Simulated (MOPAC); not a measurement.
MOPAC input (PM6):

```
PM6 FORCE THERMO(298,298) PRECISE LET UHF MS=0.5 GEO-OK AUX(PRECISION=9) THREADS=1
C2H5O

C    -0.00379474 1    1.18672766 1   -0.31468216 1
O    -0.24612457 1    0.12627935 1    0.47255622 1
C     0.19906384 1   -1.15654320 1   -0.05121051 1
H     0.47691051 1    1.12171956 1   -1.25595709 1
H    -0.35586720 1    2.08930070 1    0.13026394 1
H    -0.09922570 1   -1.85144740 1    0.74194202 1
H    -0.31981007 1   -1.37949757 1   -0.98657239 1
H     1.28366341 1   -1.15090274 1   -0.18328676 1
```

Output:

```
 *******************************************************************************
 **                                                                           **
 **                              MOPAC v23.2.5                                **
 **                                                                           **
 *******************************************************************************
 ** MOPAC's Digital Object Identifier: https://doi.org/10.5281/zenodo.6511958 **
 **                                                                           **
 ** Please cite the open-source release paper for use of this MOPAC version:  **
 ** J. E. Moussa and J. J. P. Stewart (2026)                                  **
 ** MOPAC: An open-source semiempirical molecular orbital program             **
 ** J. Open Source Softw., 11(119), 8025, https://doi.org/10.21105/joss.08025 **
 *******************************************************************************

                              PM6 CALCULATION RESULTS

 *******************************************************************************
 *  PM6        - The PM6 Hamiltonian to be used
 *  GEO-OK     - OVERRIDE INTERATOMIC DISTANCE AND OTHER SAFETY CHECKS
 *  UHF        - UNRESTRICTED HARTREE-FOCK CALCULATION
 *  MS=        - IN MECI, MAGNETIC COMPONENT OF SPIN =  0.5
 *  LET        - OVERRIDE SOME SAFETY CHECKS
 *  PRECISE    - TIGHTER CRITERIA TO BE USED
 *  FORCE      - FORCE CALCULATION SPECIFIED
 *  AUX        - OUTPUT AUXILIARY INFORMATION
 *  THERMO     - THERMODYNAMIC QUANTITIES TO BE CALCULATED
 *******************************************************************************
PM6 FORCE THERMO(298,298) PRECISE LET UHF MS=0.5 GEO-OK AUX(PRECISION=9) THREADS=1
 C2H5O

   ATOM   CHEMICAL          X               Y               Z
  NUMBER   SYMBOL      (ANGSTROMS)     (ANGSTROMS)     (ANGSTROMS)

     1       C         -0.00379474  *   1.18672766  *  -0.31468216  *
     2       O         -0.24612457  *   0.12627935  *   0.47255622  *
     3       C          0.19906384  *  -1.15654320  *  -0.05121051  *
     4       H          0.47691051  *   1.12171956  *  -1.25595709  *
     5       H         -0.35586720  *   2.08930070  *   0.13026394  *
     6       H         -0.09922570  *  -1.85144740  *   0.74194202  *
     7       H         -0.31981007  *  -1.37949757  *  -0.98657239  *
     8       H          1.28366341  *  -1.15090274  *  -0.18328676  *

          CARTESIAN COORDINATES

    NO.       ATOM           X           Y           Z

     1         C         -0.0038      1.1867     -0.3147
     2         O         -0.2461      0.1263      0.4726
     3         C          0.1991     -1.1565     -0.0512
     4         H          0.4769      1.1217     -1.2560
     5         H         -0.3559      2.0893      0.1303
     6         H         -0.0992     -1.8514      0.7419
     7         H         -0.3198     -1.3795     -0.9866
     8         H          1.2837     -1.1509     -0.1833

 General Reference for PM6:
 "Optimization of Parameters for Semiempirical Methods V: Modification of NDDO Approximations
 and Application to 70 Elements", J. J. P. Stewart, J. Mol. Mod., 13, 1173-1213 (2007)
 URL: https://link.springer.com/article/10.1007/s00894-007-0233-4

           Empirical Formula: C2 H5 O  =     8 atoms
[...]
 EFFECTIVE MASS      6.9832
 FORCE CONSTANT      1.7339

 VIBRATION         14    6A"         ATOM PAIR     ENERGY CONTRIBUTION    RADIAL
 FREQUENCY          2681.52         C 3 -- H 7         +49.1% ( 72.2%)     98.0%
 TRANSITION DIPOLE   0.5545         C 3 -- H 8         +49.1% ( 72.2%)     98.0%
 TRAVEL (Ang.)       0.2231         O 2 -- C 3          +0.9% ( 10.0%)      0.0%
 REDUCED MASS        0.5051         C 3 -- H 6          +0.9% (  9.7%)      0.0%
 EFFECTIVE MASS      1.4811
 FORCE CONSTANT      2.1398

 VIBRATION         15    9A'         ATOM PAIR     ENERGY CONTRIBUTION    RADIAL
 FREQUENCY          2687.96         C 3 -- H 6         +58.5% ( 78.8%)     99.7%
 TRANSITION DIPOLE   0.6412         C 3 -- H 8         +20.2% ( 46.4%)     87.6%
 TRAVEL (Ang.)       0.2367         C 3 -- H 7         +20.2% ( 46.4%)     87.7%
 REDUCED MASS        0.4479         O 2 -- C 3          +1.0% ( 10.4%)      1.8%
 EFFECTIVE MASS      1.4822
 FORCE CONSTANT      1.9066

 VIBRATION         16   10A'         ATOM PAIR     ENERGY CONTRIBUTION    RADIAL
 FREQUENCY          2751.98         C 1 -- H 4         +60.6% ( 80.3%)     99.2%
 TRANSITION DIPOLE   0.6881         C 1 -- H 5         +37.7% ( 63.4%)     97.9%
 TRAVEL (Ang.)       0.2108         C 1 -- O 2          +1.3% ( 11.8%)      4.5%
 REDUCED MASS        0.5513         C 3 -- H 6          +0.3% (  5.4%)     98.2%
 EFFECTIVE MASS      1.5908
 FORCE CONSTANT      2.4600

 VIBRATION         17   11A'         ATOM PAIR     ENERGY CONTRIBUTION    RADIAL
 FREQUENCY          2760.74         C 3 -- H 6         +40.3% ( 61.1%)     97.2%
 TRANSITION DIPOLE   0.3733         C 3 -- H 7         +29.3% ( 52.1%)     96.0%
 TRAVEL (Ang.)       0.2722         C 3 -- H 8         +29.3% ( 52.1%)     96.0%
 REDUCED MASS        0.3296         C 1 -- H 5          +0.8% (  8.8%)     99.8%
 EFFECTIVE MASS      1.0949
 FORCE CONSTANT      1.4803

 VIBRATION         18   12A'         ATOM PAIR     ENERGY CONTRIBUTION    RADIAL
 FREQUENCY          2776.13         C 1 -- H 5         +61.8% ( 77.2%)     97.2%
 TRANSITION DIPOLE   0.4395         C 1 -- H 4         +37.3% ( 60.0%)     94.4%
 TRAVEL (Ang.)       0.2192         C 1 -- O 2          +0.4% (  6.5%)     89.8%
 REDUCED MASS        0.5053         C 3 -- H 6          +0.2% (  4.4%)     97.0%
 EFFECTIVE MASS      1.1814
 FORCE CONSTANT      2.2946

      SYMMETRY NUMBER FOR POINT-GROUP Cs  =  1

          SYSTEM IS A GROUND STATE

 C2H5O

          MOLECULE IS NOT LINEAR

          THERE ARE 18 GENUINE VIBRATIONS IN THIS SYSTEM
          THIS THERMODYNAMICS CALCULATION IS LIMITED TO
          MOLECULES WHICH HAVE NO INTERNAL ROTATIONS

                    CALCULATED THERMODYNAMIC PROPERTIES
                                          *
   TEMP. (K)   PARTITION FUNCTION   H.O.F.    ENTHALPY  HEAT CAPACITY ENTROPY
                                   KCAL/MOL   CAL/MOLE    CAL/K/MOL  CAL/K/MOL

 298.00  VIB.     0.3604D+01                  1051.9435     7.8281     6.0775
         ROT.     0.1288D+05                   888.2803     2.9808    21.7869
         INT.     0.4642D+05                  1940.2238    10.8089    27.8644
         TRA.     0.2924D+27                  1480.4672     4.9680    37.3396
         TOT.                      -21.125    3420.6910    15.7769    65.2040

   *: NOTE: HEATS OF FORMATION ARE RELATIVE TO THE
            ELEMENTS IN THEIR STANDARD STATE AT 298K
              (=  Standard Enthalpy of Formation).

            Hvib:  Zero-point energy is not included.
                   frequencies of less than zero cm-1 are not included.
            Hrot = (3/2)RT
            Htra = (3/2)RT + pV = (5/2)RT

            Heat capacity is Cp, not Cv

          For more information, see: HTTP://OpenMOPAC.net/Manual/thermochemistry.html

           FORCE CONSTANT IN CARTESIAN COORDINATES (Millidynes/A)

    ATOM   CHEMICAL       X               Y               Z
   NUMBER   SYMBOL  FORCE CONSTANT  FORCE CONSTANT  FORCE CONSTANT

      1       C        8.766899        7.344195        0.857367
      2       O        8.495600        5.756356        0.562001
      3       C        6.599136        6.446687        6.140039
      4       H        1.931625        3.065250        0.131647
      5       H        1.311989        3.670538        0.142043
      6       H        4.008237        0.843662        0.525306
      7       H        0.820931        1.609958        2.933719
      8       H        0.820718        1.609206        2.934684

 **********************
 *                    *
 * JOB ENDED NORMALLY *
 *                    *
 **********************

 == MOPAC DONE ==
```
